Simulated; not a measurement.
## Loss of CH4: C4H9NO → C3H5NO + CH4

Species: C4H9NO (isobutyramide) `CC(C)C(N)=O`, singlet; C3H5NO (acrylamide) `C=CC(N)=O`, singlet; CH4 (methane) `C`, singlet. This is a balance of energies; it says nothing on the path, which may need atoms to shift.

Shapes, held fixed at every level: PBE0-D4/def2-TZVP. Flexible molecules stand in one conformer, not always the lowest. Programs: an electronic-structure code. The zero-point and thermal change to 298 K, harmonic and unscaled (PBE0-D4/def2-TZVP), is -13.2 kJ/mol.

**What was measured.** Tabulated heats of formation (Active Thermochemical Tables, CRC Handbook of Chemistry and Physics): C4H9NO -282.6 (CRC); C3H5NO -130.2 (CRC); CH4 -74.5 (ATcT) kJ/mol, which give ΔH(298 K) = +77.9 kJ/mol.

```json
{"level": "HF/def2-SVP", "kind": "Hartree–Fock", "ΔH (kJ/mol)": "+65.5", "computed − measured": "-12.4"}
{"level": "HF/def2-TZVPP", "kind": "Hartree–Fock", "ΔH (kJ/mol)": "+54.2", "computed − measured": "-23.7"}
{"level": "SPW92/def2-TZVPP", "kind": "LDA", "ΔH (kJ/mol)": "+115.4", "computed − measured": "+37.6"}
{"level": "PBE-D4/def2-TZVPP", "kind": "GGA", "ΔH (kJ/mol)": "+79.6", "computed − measured": "+1.7"}
{"level": "BHLYP-D4/def2-TZVPP", "kind": "global hybrid", "ΔH (kJ/mol)": "+79.4", "computed − measured": "+1.5"}
{"level": "r2SCAN0-D4/def2-TZVPP", "kind": "global hybrid", "ΔH (kJ/mol)": "+91.2", "computed − measured": "+13.3"}
{"level": "B2PLYP/def2-TZVPP", "kind": "double hybrid", "ΔH (kJ/mol)": "+66.1", "computed − measured": "-11.8"}
{"level": "CCSD(T)/CBS estimate", "kind": "coupled cluster or CI", "ΔH (kJ/mol)": "+80.7", "computed − measured": "+2.8"}
```

Nearest: BHLYP-D4/def2-TZVPP (+1.5); farthest: SPW92/def2-TZVPP (+37.6). 3 of 8 levels lie within 10 kJ/mol. The CBS estimate extrapolates MP2 from def2-TZVPP and def2-QZVPP and adds CCSD(T) − MP2 in the triple-zeta set, cores frozen.

Run times: 24 of the runs behind this (inputs of 5 to 15 atoms) took 0.2 s to 1.8 min of wall time each (median 2.1 s), on 2 to 4 threads of AMD EPYC 7R13 or Arm Neoverse V1 (where recorded), plus one NVIDIA H100 GPU for 8 of the runs. Some hosts and some GPUs were shared, and the program was a development build.
